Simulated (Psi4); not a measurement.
# SO2 (sulfur dioxide) at BLYP/def2-TZVPP

What is the vertical ionisation energy of SO2 (sulfur dioxide) at BLYP/def2-TZVPP? 

The calculation is run with Psi4 1.11.

9 further runs of the same task are left out: 8 that didn't finish, 1 set aside as unsound or not needed.

**Measured values to compare with.**

From NIST CCCBDB, for the gas: vertical ionisation energy 12.5 eV; dipole moment 1.63 D.

How close the calculation comes is told below.

## 1. The structure to begin with

SO2: 3 atoms, total charge 0, spin state singlet. SMILES: `O=S=O`. The coordinates come from a PBE0-D4/def2-TZVP relaxation.

Bond lengths: O1–S2 1.431 Å, S2–O3 1.431 Å. Angles: O1–S2–O3 118.9°.

## 2. A single-point energy at BLYP/def2-TZVPP

Input file calc.py:

```python
import psi4

psi4.set_memory(2200000000)
psi4.set_num_threads(1)
psi4.set_output_file('psi4.out', False)

molecule = psi4.geometry("""
0 1
O
S 1 1.4312
O 2 1.431201 1 118.89286
symmetry c1
""")

options = {'basis': 'def2-TZVPP', 'reference': 'rks', 'puream': True, 'e_convergence': 1e-09, 'd_convergence': 1e-08, 'scf_type': 'pk', 'dft_radial_points': 99, 'dft_spherical_points': 590}
psi4.set_options(options)

result, w = psi4.energy("BLYP", return_wfn=True)
print('E =', round(result, 9))
```

Run with:

```console
$ python calc.py
```

psi4.out:

```text
[...]
  Running in c1 symmetry.
[...]
  Nuclear repulsion =  108.393819598477336
[...]
  Multiplicity = 1
[...]
  Nalpha       = 16
  Nbeta        = 16
[...]
    Number of basis functions: 104
[...]
   @RKS iter   1:  -548.35322557783104    3.58860e-01   9.91110e-03 DIIS/ADIIS
[...]
   @RKS iter  11:  -548.70653424225100   -9.89075e-12   6.81585e-09 DIIS
[...]
    Orbital Energies [Eh]
    ---------------------
    Doubly Occupied:
       1A    -88.270294     2A    -18.825736     3A    -18.825713
       4A     -7.815002     5A     -5.844526     6A     -5.842217
       7A     -5.837806     8A     -1.051994     9A     -0.961583
      10A     -0.567038    11A     -0.445396    12A     -0.435290
      13A     -0.434250    14A     -0.336342    15A     -0.312322
      16A     -0.287772
[...]
  @RKS Final Energy:  -548.70653424225100
   => Energetics <=
    Nuclear Repulsion Energy =            108.3938195984773358
    One-Electron Energy =                -971.3518566806839090
    Two-Electron Energy =                 357.1599253059513330
    DFT Exchange-Correlation Energy =     -42.9084224659957414
    Empirical Dispersion Energy =           0.0000000000000000
    VV10 Nonlocal Energy =                  0.0000000000000000
    Total Energy =                       -548.7065342422509957
[...]
 Multipole Moments:
 ------------------------------------------------------------------------------------
     Multipole            Electronic (a.u.)      Nuclear  (a.u.)        Total (a.u.)
 ------------------------------------------------------------------------------------
 L = 1.  Multiply by 2.5417464519 to convert [e a0] to [Debye]
 Dipole X            :         -0.5405713           -0.0052594           -0.5458307
 Dipole Y            :         -0.3191000           -0.0031046           -0.3222046
 Dipole Z            :          0.0000000            0.0000000            0.0000000
 Magnitude           :                                                    0.6338351
[...]
```

Standard output:

```text
E = -548.706534242
```

Run time: 18 s. Hardware: 1 thread of Intel Xeon at 2.50GHz (Skylake/Cascade Lake), shared host; peak memory 0.85 GiB.

## 3. The doublet cation at the same level

Input file job.dat:

```
memory 2.2 GB

molecule mol {
  1 2
  O     -0.974420     0.645900    -0.459510
  S      0.269520     0.357380     0.186790
  O      0.704900    -1.003280     0.272720
  symmetry c1
  no_reorient
  no_com
}

set {
  basis def2-TZVPP
  reference uks
  puream true
  e_convergence 1e-09
  d_convergence 1e-08
  scf_type pk
  dft_radial_points 99
  dft_spherical_points 590
  maxiter 100
}

result, w = energy("blyp", return_wfn=True)
```

Run with:

```console
$ psi4 -i job.dat -o job.out -n 1
```

job.out:

```text
[...]
  Running in c1 symmetry.
[...]
  Nuclear repulsion =  108.393821834018638
[...]
  Multiplicity = 2
[...]
  Nalpha       = 16
  Nbeta        = 15
[...]
    Number of basis functions: 104
[...]
   @UKS iter   1:  -547.96009959389039    7.51982e-01   8.73505e-03 ADIIS/DIIS
[...]
   @UKS iter  13:  -548.26649244144392   -3.75167e-12   3.26110e-09 DIIS
[...]
   @S^2 Observed:                7.534306531E-01
[...]
    Orbital Energies [Eh]
    ---------------------
    Alpha Occupied:
       1A    -88.626972     2A    -19.190852     3A    -19.190828
       4A     -8.171267     5A     -6.199759     6A     -6.197876
       7A     -6.196758     8A     -1.397491     9A     -1.309840
      10A     -0.905802    11A     -0.773969    12A     -0.766385
      13A     -0.763453    14A     -0.661214    15A     -0.645112
      16A     -0.640644
    Alpha Virtual:
      17A     -0.476194    18A     -0.297615    19A     -0.272096
      20A     -0.059801    21A     -0.054641    22A     -0.009528
      23A     -0.003917    24A      0.002631    25A      0.014454
[...]
  @UKS Final Energy:  -548.26649244144392
   => Energetics <=
    Nuclear Repulsion Energy =            108.3938218340186381
    One-Electron Energy =                -960.4529272775098434
    Two-Electron Energy =                 346.3156391123870890
    DFT Exchange-Correlation Energy =     -42.5230261103397211
    Empirical Dispersion Energy =           0.0000000000000000
    VV10 Nonlocal Energy =                  0.0000000000000000
    Total Energy =                       -548.2664924414439156
[...]
 Multipole Moments:
 ------------------------------------------------------------------------------------
     Multipole            Electronic (a.u.)      Nuclear  (a.u.)        Total (a.u.)
 ------------------------------------------------------------------------------------
 L = 1.  Multiply by 2.5417464519 to convert [e a0] to [Debye]
 Dipole X            :         -3.5882451            4.0745519            0.4863067
 Dipole Y            :         -4.7579665            5.4028026            0.6448361
 Dipole Z            :         -2.4868222            2.8238555            0.3370333
 Magnitude           :                                                    0.8751567
[...]
```

Wall time 28 s (1 thread of Intel Xeon at 2.50GHz (Skylake/Cascade Lake), shared host); peak memory 0.85 GiB.

## 4. Outcome

Level: BLYP/def2-TZVPP.

| quantity | value |
| --- | --- |
| singlet SO2: total energy | -548.70653 Eh |
| singlet SO2: dipole moment | 1.61 D |
| singlet SO2: HOMO energy | -7.83 eV |
| singlet SO2: LUMO energy | -4.15 eV |
| singlet SO2: HOMO–LUMO gap | 3.68 eV |
| doublet cation: total energy | -548.26649 Eh |
| doublet cation: HOMO energy (highest over α and β) | -17.07 eV |
| doublet cation: LUMO energy (lowest over α and β) | -16.16 eV |
| doublet cation: ⟨S²⟩ | 0.753 |
| vertical ionisation energy (to the doublet cation) | 11.974 eV |

What this shows: Removing an electron at fixed nuclei costs 11.97 eV (1155 kJ/mol). The negative HOMO energy of the first species, 7.83 eV, lies 4.14 eV below that difference. The measured vertical value is 12.50 eV (NIST CCCBDB): this level is 0.53 eV (4 %) too low. At BLYP/def2-TZVPP: The measured dipole moment is 1.63 D (NIST CCCBDB); the computed value is 0.02 D (1.2 %) too low.
